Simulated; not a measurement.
**BH4+ (singlet): correlated methods under varied settings**

What do other methods and options give for BH4+ (singlet) at this geometry, and how long do they take?

The runs use an electronic-structure code, Gaussian basis; the settings change from run to run.

13 further runs of the same task are left out: 2 for a known fault of the program, 5 that didn't finish, 6 set aside as unsound or not needed.

**1. The geometry**

The geometry is a PBE0/def2-TZVP stationary point (not a proven minimum).

5 atoms, charge 1, spin multiplicity 1.

Atoms are counted from 1 here; the program's logs count them from 0.

Bond lengths: B1–H2 1.210 Å, B1–H3 1.210 Å, B1–H4 1.210 Å, B1–H5 1.210 Å. Angles: H2–B1–H3 90.0°, H2–B1–H4 90.0°, H2–B1–H5 180.0°, H3–B1–H4 180.0°, H3–B1–H5 90.0°, H4–B1–H5 90.0°.

**2. CISDT/def2-mTZVP**

The input, in.yaml:

```yaml
crystal:
  periodic: [false, false, false]
  atoms:
    - {symbol: B, position_ang: [0.000000, 0.000000, 0.000000]}
    - {symbol: H, position_ang: [-0.015583, 0.861426, 0.849833]}
    - {symbol: H, position_ang: [-0.021323, -0.849967, 0.861171]}
    - {symbol: H, position_ang: [0.021323, 0.849967, -0.861171]}
    - {symbol: H, position_ang: [0.015583, -0.861426, -0.849833]}
basis:
  gaussian: {orbitals: def2-mTZVP}
total_charge: 1
correlation: {active_space: {ras: {orbitals: [3, 0, 27], electrons: 6, max_holes: 3, max_particles: 3}, fixed_orbitals: true}}
accuracy: high
scf: {lower_state_search: light}
```

The run is started by

```
$ dft run in.yaml --threads 1 --pin off --events-out ev --progress --plain --max-ram 2393MiB
```

The log of the run:

```text
Functional definition: HF
  name "HF"
  cite "Fock, Z. Phys. 61, 126 (1930) doi:10.1007/BF01340294"
  parent pbe
  exchange = exact_x
  correlation = 0
638 factors; integrals over basis functions are off by at most 4.4e-9 eV
mean field evaluation 1: about -722.0823 eV, gradient 1.2e1 eV
mean field evaluation 2: about -722.0782 eV, gradient 1.2e1 eV
mean field evaluation 4: about -722.5618 eV, gradient 4.9e-1 eV
mean field evaluation 8: about -722.5627 eV, gradient 2.1e-5 eV
mean field -722.56271140 eV, -26.5536898732 hartree, gradient 4.7e-8 eV, S^2 0.000000; 0 other end points of the search recorded, 0 dependent functions left out
reference -722.56271140 eV, -26.5536898732 hartree; 4, 4 occupied and 27, 27 virtual orbitals, 638 factors
state -725.67918384 eV, -26.6682181230 hartree
Total energy: -725.67918384 eV, -26.6682181230 hartree
```

Wall time 2.1 s (1 thread of AMD EPYC, shared host).

From the report: 28,182 determinants.

**3. CCSD(T) on RHF/cc-pVTZ**

Changes to in.yaml since step 2:

```diff
@@ -9,6 +9,5 @@
 basis:
-  gaussian: {orbitals: def2-mTZVP}
+  gaussian: {orbitals: cc-pVTZ}
 total_charge: 1
-correlation: {active_space: {ras: {orbitals: [3, 0, 27], electrons: 6, max_holes: 3, max_particles: 3}, fixed_orbitals: true}}
-accuracy: high
-scf: {lower_state_search: light}
+magnetization: {spin_polarized: false}
+correlation: {method: ccsd_t, electrons: all}
```

The command is unchanged.

The log of the run, cut to the lines that bear on the results:

```text
Functional definition: HF
  name "HF"
  cite "Fock, Z. Phys. 61, 126 (1930) doi:10.1007/BF01340294"
  parent pbe
[...]
471 factors; integrals over basis functions are off by at most 1.4e-3 eV
[...]
mean field -722.81785174 eV, -26.5630661079 hartree, gradient 2.3e-6 eV, S^2 0.000000; 0 other end points of the search recorded, 0 dependent functions left out
reference -722.81785174 eV, -26.5630661079 hartree; 4, 4 occupied and 82, 82 virtual orbitals, 471 factors
second order -3.92789603 eV of doubles, -0.00000000 eV of singles
cycle   1  -4.40240920 eV  change   -4.7e-1 eV  update   4.8e-2
[...]
cycle   8  -4.59100042 eV  change    5.1e-7 eV  update   3.2e-6
perturbative correction -0.11457517 eV, -0.0042105599 hartree
Total energy: -727.52342733 eV, -26.7359928213 hartree
```

Wall time 2.3 s (1 thread of AMD EPYC, shared host).

From the report: correlation -4.7056 eV; T1 0.006; largest double amplitude 0.10.

**4. CCSDT on RHF/6-31G***

Changes to in.yaml since step 3:

```diff
@@ -9,5 +9,6 @@
 basis:
-  gaussian: {orbitals: cc-pVTZ}
+  gaussian: {orbitals: "6-31G*"}
 total_charge: 1
 magnetization: {spin_polarized: false}
-correlation: {method: ccsd_t, electrons: all}
+correlation: {method: ccsdt, electrons: valence}
+accuracy: high
```

Same command.

The log of the run, cut to the lines that bear on the results:

```text
Functional definition: HF
  name "HF"
  cite "Fock, Z. Phys. 61, 126 (1930) doi:10.1007/BF01340294"
  parent pbe
[...]
483 factors; integrals over basis functions are off by at most 2.5e-9 eV
[...]
mean field -722.41409793 eV, -26.5482284292 hartree, gradient 5.9e-9 eV, S^2 0.000000; 0 other end points of the search recorded, 0 dependent functions left out
1 core orbitals not correlated: weight in the atoms' cores, before any rotation towards them, 1.000 or more for the frozen orbitals, at most 0.000 for the correlated occupied ones
reference -722.41409793 eV, -26.5482284292 hartree; 3, 3 occupied and 19, 19 virtual orbitals, 483 factors
second order -2.49949772 eV of doubles, -0.00000000 eV of singles
cycle   1  -2.96793020 eV  change   -4.7e-1 eV  update   5.4e-2
[...]
cycle  18  -3.22894284 eV  change  -5.4e-10 eV  update  2.0e-10
Total energy: -725.64304078 eV, -26.6668898900 hartree
```

Wall time 0.98 s (1 thread of AMD EPYC, shared host).

From the report: correlation -3.2289 eV; T1 0.008; largest double amplitude 0.11.

**5. FCI/6-31G**

Changes to in.yaml since step 4:

```diff
@@ -9,6 +9,5 @@
 basis:
-  gaussian: {orbitals: "6-31G*"}
+  gaussian: {orbitals: 6-31G}
 total_charge: 1
-magnetization: {spin_polarized: false}
-correlation: {method: ccsdt, electrons: valence}
+correlation: {method: fci, electrons: valence}
 accuracy: high
```

The command is unchanged.

The log of the run:

```text
Functional definition: HF
  name "HF"
  cite "Fock, Z. Phys. 61, 126 (1930) doi:10.1007/BF01340294"
  parent pbe
  exchange = exact_x
  correlation = 0
404 factors; integrals over basis functions are off by at most 3.2e-9 eV
mean field evaluation 1: about -721.8867 eV, gradient 9.6e0 eV
mean field evaluation 2: about -721.8832 eV, gradient 9.6e0 eV
mean field evaluation 4: about -722.1909 eV, gradient 2.9e-1 eV
mean field evaluation 8: about -722.1913 eV, gradient 2.4e-8 eV
mean field -722.19130825 eV, -26.5400410595 hartree, gradient 2.3e-8 eV, S^2 0.000000; 0 other end points of the search recorded, 0 dependent functions left out
1 core orbitals not correlated: weight in the atoms' cores, before any rotation towards them, 1.000 or more for the frozen orbitals, at most 0.000 for the correlated occupied ones
reference -722.19130825 eV, -26.5400410595 hartree; 3, 3 occupied and 13, 13 virtual orbitals, 404 factors
state -724.60510669 eV, -26.6287465157 hartree
Total energy: -724.60510669 eV, -26.6287465157 hartree
```

It took 1.7 s on 1 thread of AMD EPYC, shared host.

From the report: 44,296 determinants, symmetry Ag.

**6. HF/6-31++G****

Changes to in.yaml since step 5:

```diff
@@ -9,5 +9,6 @@
 basis:
-  gaussian: {orbitals: 6-31G}
+  gaussian: {orbitals: "6-31++G**"}
 total_charge: 1
-correlation: {method: fci, electrons: valence}
-accuracy: high
+magnetization: {spin_polarized: true, initial_magnetization: 0}
+hamiltonian: {xc: hf}
+output: {forces: true, orbitals: {seedname: orbitals}}
```

Launched as before.

The log of the run, cut to the lines that bear on the results:

```text
Functional definition: HF
  name "HF"
  cite "Fock, Z. Phys. 61, 126 (1930) doi:10.1007/BF01340294"
  parent pbe
[...]
395 factors; integrals over basis functions are off by at most 1.3e-3 eV
[...]
mean field -722.59646278 eV, -26.5549302139 hartree, gradient 9.1e-6 eV, S^2 0.000000; 0 other end points of the search recorded, 0 dependent functions left out
[...]
reference -722.59646278 eV, -26.5549302139 hartree; 4, 4 occupied and 39, 39 virtual orbitals, 395 factors
Total energy: -722.59646278 eV, -26.5549302139 hartree
Atom 0 at     0.000000     0.000000     0.000000 Å, force    -0.000000    -0.000000    -0.000000 eV/Å
Atom 1 at    -0.015583     0.861426     0.849833 Å, force     0.002592    -0.143289    -0.141360 eV/Å
Atom 2 at    -0.021323    -0.849967     0.861171 Å, force     0.003547     0.141385    -0.143249 eV/Å
Atom 3 at     0.021323     0.849967    -0.861171 Å, force    -0.003547    -0.141385     0.143249 eV/Å
Atom 4 at     0.015583    -0.861426    -0.849833 Å, force    -0.002592     0.143289     0.141360 eV/Å
Dipole moment:    -0.000000    -0.000000    -0.000000 e Å
```

It took 0.4 s on 1 thread of AMD EPYC, shared host.

From the report: ⟨S²⟩ of the determinant 0.000 (pure singlet: 0.00).

**7. CCSD on UHF/def2-TZVP**

Changes to in.yaml since step 6:

```diff
@@ -9,6 +9,5 @@
 basis:
-  gaussian: {orbitals: "6-31++G**"}
+  gaussian: {orbitals: def2-TZVP}
 total_charge: 1
 magnetization: {spin_polarized: true, initial_magnetization: 0}
-hamiltonian: {xc: hf}
-output: {forces: true, orbitals: {seedname: orbitals}}
+correlation: {method: ccsd, electrons: outside_noble_gas}
```

Same command.

The log of the run, cut to the lines that bear on the results:

```text
Functional definition: HF
  name "HF"
  cite "Fock, Z. Phys. 61, 126 (1930) doi:10.1007/BF01340294"
  parent pbe
[...]
394 factors; integrals over basis functions are off by at most 1.1e-3 eV
[...]
mean field -722.80962286 eV, -26.5627637020 hartree, gradient 8.9e-6 eV, S^2 0.000000; 0 other end points of the search recorded, 0 dependent functions left out
1 core orbitals not correlated: weight in the atoms' cores, before any rotation towards them, 1.000 or more for the frozen orbitals, at most 0.000 for the correlated occupied ones
reference -722.80962286 eV, -26.5627637020 hartree; 3, 3 occupied and 51, 51 virtual orbitals, 394 factors
second order -3.35833595 eV of doubles, -0.00000000 eV of singles
cycle   1  -3.85628760 eV  change   -5.0e-1 eV  update   5.0e-2
[...]
cycle   8  -4.04766713 eV  change    2.2e-6 eV  update   3.0e-6
Total energy: -726.85728999 eV, -26.7115127254 hartree
```

It took 1.6 s on 1 thread of AMD EPYC, shared host.

From the report: ⟨S²⟩ of the determinant 0.000 (pure singlet: 0.00); correlation -4.0477 eV; T1 0.007; largest double amplitude 0.10.

**8. MRCISD+Q(relaxed)(4,5)/6-31G***

Changes to in.yaml since step 7:

```diff
@@ -9,5 +9,4 @@
 basis:
-  gaussian: {orbitals: def2-TZVP}
+  gaussian: {orbitals: "6-31G*"}
 total_charge: 1
-magnetization: {spin_polarized: true, initial_magnetization: 0}
-correlation: {method: ccsd, electrons: outside_noble_gas}
+correlation: {method: fic_mrcisd_q_relaxed, electrons: all, active_space: {window: {electrons: 4, orbitals: 5}, states: [{multiplicity: 1, weights: [0.5, 1]}, {multiplicity: 3, weights: [1]}], root: 1}}
```

Same command.

The log of the run, cut to the lines that bear on the results:

```text
Functional definition: HF
  name "HF"
  cite "Fock, Z. Phys. 61, 126 (1930) doi:10.1007/BF01340294"
  parent pbe
[...]
451 factors; integrals over basis functions are off by at most 1.2e-7 eV
[...]
mean field -722.41409793 eV, -26.5482284291 hartree, gradient 2.4e-6 eV, S^2 0.000000; 0 other end points of the search recorded, 0 dependent functions left out
reference -722.41409793 eV, -26.5482284291 hartree; 4, 4 occupied and 19, 19 virtual orbitals, 451 factors
state -723.08773238 eV, -26.5729840386 hartree
state -715.71390051 eV, -26.3020007154 hartree
contracted CI cycle   1: correlation 0.00000000 eV, 0.0000000000 hartree, residual 1.44e1 eV
contracted CI cycle   2: correlation -2.42008228 eV, -0.0889363832 hartree, residual 2.86e0 eV
contracted CI cycle   3: correlation -2.57023040 eV, -0.0944542252 hartree, residual 1.10e0 eV
[...]
contracted CI cycle   6: correlation -2.40786659 eV, -0.0884874652 hartree, residual 7.84e-2 eV
contracted CI cycle   7: correlation -2.40796957 eV, -0.0884912494 hartree, residual 2.71e-2 eV
contracted CI cycle   8: correlation -2.40798233 eV, -0.0884917185 hartree, residual 1.00e-2 eV
contracted CI cycle   9: correlation -2.40798407 eV, -0.0884917825 hartree, residual 3.63e-3 eV
contracted CI cycle  10: correlation -2.40798440 eV, -0.0884917943 hartree, residual 2.05e-3 eV
contracted CI cycle  11: correlation -2.40798452 eV, -0.0884917989 hartree, residual 1.27e-3 eV
state -716.65988763 eV, -26.3367651009 hartree; corrected -719.18879768 eV, -26.4297008309 hartree
state -723.08773238 eV, -26.5729840386 hartree; corrected -725.82060336 eV, -26.6734151944 hartree
state -715.71390051 eV, -26.3020007154 hartree; corrected -718.51231872 eV, -26.4048406879 hartree
state -717.19771673 eV, -26.3565299556 hartree; corrected -719.33929535 eV, -26.4352315186 hartree
Total energy: -718.51231872 eV, -26.4048406879 hartree
```

Wall time 6.5 s (1 thread of AMD EPYC, shared host).

From the report: 28 determinants; active occupations (of the averaged states) 1.96, 1.19, 0.44, 0.40, 0.01.

**9. CCSD on RHF/cc-pVTZ**

Changes to in.yaml since step 8:

```diff
@@ -9,4 +9,5 @@
 basis:
-  gaussian: {orbitals: "6-31G*"}
+  gaussian: {orbitals: cc-pVTZ}
 total_charge: 1
-correlation: {method: fic_mrcisd_q_relaxed, electrons: all, active_space: {window: {electrons: 4, orbitals: 5}, states: [{multiplicity: 1, weights: [0.5, 1]}, {multiplicity: 3, weights: [1]}], root: 1}}
+magnetization: {spin_polarized: false}
+correlation: {method: ccsd, electrons: valence}
```

The command is unchanged.

The log of the run, cut to the lines that bear on the results:

```text
Functional definition: HF
  name "HF"
  cite "Fock, Z. Phys. 61, 126 (1930) doi:10.1007/BF01340294"
  parent pbe
[...]
471 factors; integrals over basis functions are off by at most 1.4e-3 eV
[...]
mean field -722.81785174 eV, -26.5630661079 hartree, gradient 2.3e-6 eV, S^2 0.000000; 0 other end points of the search recorded, 0 dependent functions left out
1 core orbitals not correlated: weight in the atoms' cores, before any rotation towards them, 1.000 or more for the frozen orbitals, at most 0.000 for the correlated occupied ones
reference -722.81785174 eV, -26.5630661079 hartree; 3, 3 occupied and 82, 82 virtual orbitals, 471 factors
second order -3.53584590 eV of doubles, -0.00000000 eV of singles
cycle   1  -3.99244226 eV  change   -4.6e-1 eV  update   4.8e-2
[...]
cycle   8  -4.18066832 eV  change    1.2e-6 eV  update   3.2e-6
Total energy: -726.99852006 eV, -26.7167028349 hartree
```

Run time: 1.9 s. Hardware: 1 thread of AMD EPYC, shared host.

From the report: correlation -4.1807 eV; T1 0.007; largest double amplitude 0.10.

**10. CISD/cc-pVTZ**

Changes to in.yaml since step 9:

```diff
@@ -11,3 +11,2 @@
 total_charge: 1
-magnetization: {spin_polarized: false}
-correlation: {method: ccsd, electrons: valence}
+correlation: {active_space: {ras: {orbitals: [3, 0, 82], electrons: 6, max_holes: 2, max_particles: 2}, fixed_orbitals: true}}
```

The command is unchanged.

The log of the run:

```text
Functional definition: HF
  name "HF"
  cite "Fock, Z. Phys. 61, 126 (1930) doi:10.1007/BF01340294"
  parent pbe
  exchange = exact_x
  correlation = 0
471 factors; integrals over basis functions are off by at most 1.4e-3 eV
mean field evaluation 1: about -722.3448 eV, gradient 1.2e1 eV
mean field evaluation 2: about -722.3411 eV, gradient 1.2e1 eV
mean field evaluation 4: about -722.8170 eV, gradient 4.8e-1 eV
mean field evaluation 8: about -722.8179 eV, gradient 1.0e-4 eV
mean field -722.81785174 eV, -26.5630661079 hartree, gradient 2.3e-6 eV, S^2 0.000000; 0 other end points of the search recorded, 0 dependent functions left out
reference -722.81785174 eV, -26.5630661079 hartree; 4, 4 occupied and 82, 82 virtual orbitals, 471 factors
state -726.85315761 eV, -26.7113608633 hartree
Total energy: -726.85315761 eV, -26.7113608633 hartree
```

Wall time 11 s (1 thread of AMD EPYC, shared host).

From the report: 11,533 determinants.

**11. All runs side by side**

Where basis and cores are those of an earlier RCCSDT(Q)/cc-pVTZ run (-727.1301 eV), and the state is the same kind, the miss against it is given.

```csv
level,correlated,functions,energy (eV),from RCCSDT(Q) (meV),time
CISDT/def2-mTZVP,outside noble gas,31,-725.6792,,2.1 s
CCSD(T) on RHF/cc-pVTZ,all,86,-727.5234,,2.3 s
CCSDT on RHF/6-31G*,valence,23,-725.6430,,0.98 s
FCI/6-31G,valence,17,-724.6051,,1.7 s
HF/6-31++G**,,43,-722.5965,,0.4 s
CCSD on UHF/def2-TZVP,outside noble gas,55,-726.8573,,1.6 s
"MRCISD+Q(relaxed)(4,5)/6-31G* (excited root 1 of an average)",all,23,-718.5123,,6.5 s
CCSD on RHF/cc-pVTZ,valence,86,-726.9985,131.6,1.9 s
CISD/cc-pVTZ,outside noble gas,86,-726.8532,276.9,11 s
```

**12. What came out**

```
quantity                value
    runs                    9
quickest  HF/6-31++G**, 0.4 s
 slowest   CISD/cc-pVTZ, 11 s
```

What this shows: Total energies in different bases, with other cores or another treatment of relativity can't be set against each other. CISD/cc-pVTZ took 26 times as long as HF/6-31++G**; the jobs differ in more than the method. Among the correlated runs with a miss given, it spans +132 to +277 meV.
